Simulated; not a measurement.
# Al2H (doublet): one geometry, many settings at distance Al1–Al2 = 2.677 Å

What do other methods and options give for Al2H (doublet) at this geometry, and how long do they take?

Method: the settings change from run to run; program: unnamed code, Gaussian basis.

17 further runs of the same task are left out: 13 that didn't finish, 4 set aside as unsound or not needed.

## (1) What is computed

The geometry derives from a PBE0/def2-TZVP stationary point (not a proven minimum). One bond is set to the value named and the two fragments are kept rigid.

3 atoms, charge 0, spin multiplicity 2.

Atoms are counted from 1 here; the program's logs count them from 0.

Bond lengths: Al1–Al2 2.677 Å, Al1–H3 1.619 Å. Angles: Al2–Al1–H3 180.0°.

## (2) CCSDT(Q)/B on UHF/STO-3G

in.yaml reads:

```yaml
crystal:
  periodic: [false, false, false]
  atoms:
    - {symbol: Al, position_ang: [0.000000, 0.000000, 0.352569]}
    - {symbol: Al, position_ang: [0.000000, 0.000000, -2.324369]}
    - {symbol: H, position_ang: [0.000000, 0.000000, 1.971799]}
basis:
  gaussian: {orbitals: STO-3G}
magnetization: {spin_polarized: true, initial_magnetization: 1}
correlation: {method: ccsdt_q_b, electrons: outside_noble_gas}
scf: {lower_state_search: light}
```

Launch:

```bash
dft run in.yaml --threads 1 --pin off --events-out ev --progress --plain --max-ram 2393MiB
```

The program printed, shortened:

```text
Functional definition: HF
  name "HF"
  cite "Fock, Z. Phys. 61, 126 (1930) doi:10.1007/BF01340294"
  parent pbe
[...]
299 factors; integrals over basis functions are off by at most 2.6e-8 eV
[...]
mean field -13017.13548775 eV, -478.3709058434 hartree, gradient 1.9e-6 eV, S^2 0.750955; 11 other end points of the search recorded, 0 dependent functions left out
determinant -13017.13548775 eV, -478.3709058434 hartree, with singles and doubles -13019.33086517 eV, -478.4515844755 hartree
determinant -13015.30070765 eV, -478.3034789184 hartree, with singles and doubles -13017.35715172 eV, -478.3790518440 hartree
determinant -13014.77974708 eV, -478.2843339705 hartree, with singles and doubles -13017.35338256 eV, -478.3789133299 hartree
determinant -13014.27754130 eV, -478.2658782485 hartree, with singles and doubles -13015.81034450 eV, -478.3222077273 hartree
determinant -13014.04188417 eV, -478.2572180087 hartree, with singles and doubles -13016.01039053 eV, -478.3295592834 hartree
determinant -13013.93097664 eV, -478.2531422323 hartree, with singles and doubles -13015.72086837 eV, -478.3189195400 hartree
10 core orbitals not correlated: weight in the atoms' cores, before any rotation towards them, 0.999 or more for the frozen orbitals, at most 0.000 for the correlated occupied ones
reference -13017.13548775 eV, -478.3709058434 hartree; 4, 3 occupied and 5, 6 virtual orbitals, 299 factors
second order -1.24927998 eV of doubles, -0.00000000 eV of singles
cycle   1  -1.70377054 eV  change   -4.5e-1 eV  update   8.9e-2
[...]
cycle  19  -2.27233491 eV  change   -2.9e-7 eV  update   1.9e-7
perturbative correction -0.00263338 eV, -0.0000967751 hartree
Total energy: -13019.41045604 eV, -478.4545093861 hartree
```

Wall time 1.5 s (1 thread of Arm Neoverse V2, shared host).

From the report: ⟨S²⟩ of the determinant 0.751 (pure doublet: 0.75); correlation -2.2750 eV; T1 0.082; largest double amplitude 0.17.

## (3) CCSD(T) on UHF/6-31G

in.yaml reads:

```yaml
crystal:
  periodic: [false, false, false]
  atoms:
    - {symbol: Al, position_ang: [0.000000, 0.000000, 0.352569]}
    - {symbol: Al, position_ang: [0.000000, 0.000000, -2.324369]}
    - {symbol: H, position_ang: [0.000000, 0.000000, 1.971799]}
basis:
  gaussian: {orbitals: 6-31G}
magnetization: {spin_polarized: true, initial_magnetization: 1}
correlation: {method: ccsd_t, electrons: valence}
scf: {omitted_lower_state_checks: [cluster_reference]}
output: {forces: true}
```

The command is unchanged.

The program printed, shortened:

```text
Functional definition: HF
  name "HF"
  cite "Fock, Z. Phys. 61, 126 (1930) doi:10.1007/BF01340294"
  parent pbe
[...]
308 factors; integrals over basis functions are off by at most 1.4e-4 eV
[...]
mean field -13178.34309810 eV, -484.2951762535 hartree, gradient 2.1e-6 eV, S^2 0.950850; 10 other end points of the search recorded, 0 dependent functions left out
10 core orbitals not correlated: weight in the atoms' cores, before any rotation towards them, 1.000 or more for the frozen orbitals, at most 0.000 for the correlated occupied ones
reference -13178.34309810 eV, -484.2951762535 hartree; 4, 3 occupied and 14, 15 virtual orbitals, 308 factors
second order -1.38728976 eV of doubles, -0.00000000 eV of singles
cycle   1  -1.81019846 eV  change   -4.2e-1 eV  update   8.2e-2
[...]
cycle  25  -2.17309618 eV  change    1.3e-7 eV  update   2.1e-7
perturbative correction -0.05680465 eV, -0.0020875325 hartree
[...]
WARN: the results are in doubt because the forces break the atoms' symmetry
Total energy: -13180.57299894 eV, -484.3771235977 hartree
Atom 0 at     0.000000     0.000000     0.352569 Å, force     0.000000    -0.005049     0.020490 eV/Å
Atom 1 at     0.000000     0.000000    -2.324369 Å, force    -0.000000     0.001903    -0.548635 eV/Å
Atom 2 at     0.000000     0.000000     1.971799 Å, force    -0.000000     0.003146     0.528146 eV/Å
Dipole moment:    -0.000000     0.000132    -0.066292 e Å
In doubt: the forces break the atoms' symmetry
Checks for a lower state left out: cluster_reference
```

Wall time 0.93 s (1 thread of Arm Neoverse V2, shared host).

From the report: ⟨S²⟩ of the determinant 0.951 (pure doublet: 0.75); correlation -2.2299 eV; T1 0.073; largest double amplitude 0.08. Mind the lines of doubt at the end of the log.

## (4) MRCISD+Q(7,5)/def2-SVP

in.yaml reads:

```yaml
crystal:
  periodic: [false, false, false]
  atoms:
    - {symbol: Al, position_ang: [0.000000, 0.000000, 0.352569]}
    - {symbol: Al, position_ang: [0.000000, 0.000000, -2.324369]}
    - {symbol: H, position_ang: [0.000000, 0.000000, 1.971799]}
basis:
  gaussian: {orbitals: def2-SVP}
magnetization: {spin_polarized: false, initial_magnetization: 1}
correlation: {method: fic_mrcisd_q, electrons: valence, active_space: {window: {electrons: 7, orbitals: 5}, states: [{multiplicity: 2, weights: [0.5, 1, 0.5]}], root: 0}}
scf: {lower_state_search: full}
```

Same command.

The program printed, shortened:

```text
Functional definition: HF
  name "HF"
  cite "Fock, Z. Phys. 61, 126 (1930) doi:10.1007/BF01340294"
  parent pbe
[...]
614 factors; integrals over basis functions are off by at most 1.5e-7 eV
[...]
mean field -13175.15479219 eV, -484.1780081725 hartree, gradient 2.7e-6 eV, S^2 0.750000; 10 other end points of the search recorded, 0 dependent functions left out
reference -13175.15479219 eV, -484.1780081725 hartree; 14, 13 occupied and 27, 28 virtual orbitals, 614 factors
state -13175.26663075 eV, -484.1821181637 hartree
state -13175.26663075 eV, -484.1821181635 hartree
state -13173.31968895 eV, -484.1105693722 hartree
contracted CI cycle   1: correlation 0.00000000 eV, 0.0000000000 hartree, residual 1.06e1 eV
contracted CI cycle   2: correlation -2.90387501 eV, -0.1067154385 hartree, residual 2.21e0 eV
[...]
contracted CI cycle   5: correlation -3.28087021 eV, -0.1205697563 hartree, residual 1.38e-1 eV
contracted CI cycle   6: correlation -3.28156939 eV, -0.1205954509 hartree, residual 4.98e-2 eV
contracted CI cycle   7: correlation -3.28164634 eV, -0.1205982788 hartree, residual 1.66e-2 eV
contracted CI cycle   8: correlation -3.28165429 eV, -0.1205985706 hartree, residual 4.94e-3 eV
contracted CI cycle   9: correlation -3.28165503 eV, -0.1205985979 hartree, residual 1.58e-3 eV
contracted CI cycle  10: correlation -3.28165511 eV, -0.1205986009 hartree, residual 4.47e-4 eV
contracted CI cycle  11: correlation -3.28165512 eV, -0.1205986011 hartree, residual 1.42e-4 eV
state -13173.31968895 eV, -484.1105693722 hartree; corrected -13177.07429409 eV, -484.2485485661 hartree
an earlier search ended where averaged states of different weights were degenerate, so these states were given the mean of their weights and the orbitals were optimised with it
Total energy: -13178.71623390 eV, -484.3088887412 hartree
```

It took 2.3 s on 1 thread of Arm Neoverse V2, shared host.

From the report: 13 determinants; active occupations (of the averaged states) 2.00, 1.99, 1.74, 0.63, 0.63.

## (5) MP2 on ROHF/6-31G

in.yaml reads:

```yaml
crystal:
  periodic: [false, false, false]
  atoms:
    - {symbol: Al, position_ang: [0.000000, 0.000000, 0.352569]}
    - {symbol: Al, position_ang: [0.000000, 0.000000, -2.324369]}
    - {symbol: H, position_ang: [0.000000, 0.000000, 1.971799]}
basis:
  gaussian: {orbitals: 6-31G}
magnetization: {spin_polarized: false, initial_magnetization: 1}
correlation: {method: mp2, electrons: outside_noble_gas}
```

Launched as before.

The program printed, shortened:

```text
Functional definition: HF
  name "HF"
  cite "Fock, Z. Phys. 61, 126 (1930) doi:10.1007/BF01340294"
  parent pbe
[...]
308 factors; integrals over basis functions are off by at most 1.4e-4 eV
[...]
mean field -13178.30482022 eV, -484.2937695671 hartree, gradient 2.0e-6 eV, S^2 0.750000; 4 other end points of the search recorded, 0 dependent functions left out
[...]
10 core orbitals not correlated: weight in the atoms' cores, before any rotation towards them, 1.000 or more for the frozen orbitals, at most 0.000 for the correlated occupied ones
reference -13178.30482022 eV, -484.2937695671 hartree; 4, 3 occupied and 14, 15 virtual orbitals, 308 factors
second order -1.47617185 eV of doubles, -0.01001666 eV of singles
Total energy: -13179.79100873 eV, -484.3483859876 hartree
```

Wall time 0.39 s (1 thread of Arm Neoverse V2, shared host).

## (6) BCCD(T)/def2-mTZVP

in.yaml: that of step 5 with these lines changed.

```diff
@@ -7,4 +7,6 @@
 basis:
-  gaussian: {orbitals: 6-31G}
+  gaussian: {orbitals: def2-mTZVP}
 magnetization: {spin_polarized: false, initial_magnetization: 1}
-correlation: {method: mp2, electrons: outside_noble_gas}
+hamiltonian: {xc: {name: PBE0}}
+correlation: {method: bccd_t, electrons: valence}
+scf: {lower_state_search: full}
```

Launched as before.

The program printed, shortened:

```text
Functional definition: PBE0
  name "PBE0"
  cite "Adamo & Barone, J. Chem. Phys. 110, 6158 (1999) doi:10.1063/1.478522"
  cite "Perdew, Burke & Ernzerhof, Phys. Rev. Lett. 77, 3865 (1996) doi:10.1103/PhysRevLett.77.3865"
  parent pbe
[...]
421 factors; integrals over basis functions are off by at most 6.3e-4 eV
[...]
mean field -13201.41516942 eV, -485.1430592354 hartree, gradient 8.0e-6 eV, S^2 0.750000; 8 other end points of the search recorded, 0 dependent functions left out
[...]
10 core orbitals not correlated: weight in the atoms' cores, before any rotation towards them, 1.000 or more for the frozen orbitals, at most 0.000 for the correlated occupied ones
reference -13179.27731462 eV, -484.3295080773 hartree; 4, 3 occupied and 33, 34 virtual orbitals, 421 factors
second order -2.23551013 eV of doubles, -0.13125756 eV of singles
cycle   1  -2.78534509 eV  change   -4.2e-1 eV  update   7.6e-2
[...]
cycle  12  -3.03109209 eV  change   -1.1e-6 eV  update   7.2e-6
perturbative correction -0.10332296 eV, -0.0037970487 hartree
Total energy: -13182.41172966 eV, -484.4446957056 hartree
```

Run time: 6 s. Hardware: 1 thread of Arm Neoverse V2, shared host.

From the report: correlation -3.1344 eV; largest double amplitude 0.08.

## (7) BCCD on UHF/aug-cc-pVDZ

in.yaml reads:

```yaml
crystal:
  periodic: [false, false, false]
  atoms:
    - {symbol: Al, position_ang: [0.000000, 0.000000, 0.352569]}
    - {symbol: Al, position_ang: [0.000000, 0.000000, -2.324369]}
    - {symbol: H, position_ang: [0.000000, 0.000000, 1.971799]}
basis:
  gaussian: {orbitals: aug-cc-pVDZ}
magnetization: {spin_polarized: true, initial_magnetization: 1}
correlation: {method: bccd, electrons: outside_noble_gas}
output: {forces: true}
```

Launched as before.

The program printed, shortened:

```text
Functional definition: HF
  name "HF"
  cite "Fock, Z. Phys. 61, 126 (1930) doi:10.1007/BF01340294"
  parent pbe
[...]
629 factors; integrals over basis functions are off by at most 6.5e-4 eV
[...]
mean field -13179.80129585 eV, -484.3487640323 hartree, gradient 1.2e-6 eV, S^2 1.098843; 22 other end points of the search recorded, 0 dependent functions left out
determinant -13179.80129585 eV, -484.3487640323 hartree, with singles and doubles -13183.31470308 eV, -484.4778793664 hartree
determinant -13178.64498160 eV, -484.3062702675 hartree, with singles and doubles -13181.98760462 eV, -484.4291093976 hartree
determinant -13178.61977188 eV, -484.3053438272 hartree, with singles and doubles -13181.97908296 eV, -484.4287962324 hartree
determinant -13178.59154542 eV, -484.3043065241 hartree, with singles and doubles -13182.00119957 eV, -484.4296090028 hartree
[...]
determinant -13177.06382367 eV, -484.2481637852 hartree, with singles and doubles -13180.28304104 eV, -484.3664678415 hartree
10 core orbitals not correlated: weight in the atoms' cores, before any rotation towards them, 1.000 or more for the frozen orbitals, at most 0.000 for the correlated occupied ones
reference -13179.80129585 eV, -484.3487640323 hartree; 4, 3 occupied and 49, 50 virtual orbitals, 629 factors
second order -2.46191184 eV of doubles, -0.00000000 eV of singles
cycle   1  -3.54596654 eV  change   -1.0e-1 eV  update   3.3e-2
[...]
cycle  19  -3.52684282 eV  change   -1.4e-7 eV  update   3.2e-7
[...]
Total energy: -13183.32813867 eV, -484.4783731153 hartree
Atom 0 at     0.000000     0.000000     0.352569 Å, force    -0.000000     0.000077     0.108973 eV/Å
Atom 1 at     0.000000     0.000000    -2.324369 Å, force     0.000000    -0.000029    -0.147171 eV/Å
Atom 2 at     0.000000     0.000000     1.971799 Å, force     0.000000    -0.000048     0.038199 eV/Å
Dipole moment:     0.000000    -0.000027     0.024595 e Å
```

Wall time 16 s (1 thread of Arm Neoverse V2, shared host); peak memory 0.31 GiB.

From the report: ⟨S²⟩ of the determinant 1.099 (pure doublet: 0.75); correlation -3.5268 eV; largest double amplitude 0.06.

## (8) The runs in one table

Where basis and cores are those of an earlier FCI/6-31G run (-13180.6071 eV), and the state is the same kind, the miss against it is given. † marks a result that the program doubts.

```
                                             level         correlated  functions  energy (eV)  from FCI (meV)    time
                          CCSDT(Q)/B on UHF/STO-3G  outside noble gas         19  -13019.4105                   1.5 s
                            CCSD(T) on UHF/6-31G †            valence         28  -13180.5730            34.1  0.93 s
MRCISD+Q(7,5)/def2-SVP (lowest root of an average)            valence         41  -13178.7162                   2.3 s
                                 MP2 on ROHF/6-31G  outside noble gas         28  -13179.7910           816.1  0.39 s
             BCCD(T)/def2-mTZVP (on PBE0 orbitals)            valence         47  -13182.4117                     6 s
                           BCCD on UHF/aug-cc-pVDZ  outside noble gas         63  -13183.3281                    16 s
```

## (9) Outcome

| quantity | value |
| --- | --- |
| runs | 6 |
| quickest | MP2 on ROHF/6-31G, 0.39 s |
| slowest | BCCD on UHF/aug-cc-pVDZ, 16 s |

What this shows: Total energies in different bases, with other cores or another treatment of relativity can't be set against each other. BCCD on UHF/aug-cc-pVDZ took 40 times as long as MP2 on ROHF/6-31G; the jobs differ in more than the method. Among the correlated runs with a miss given, it spans +34 to +816 meV.
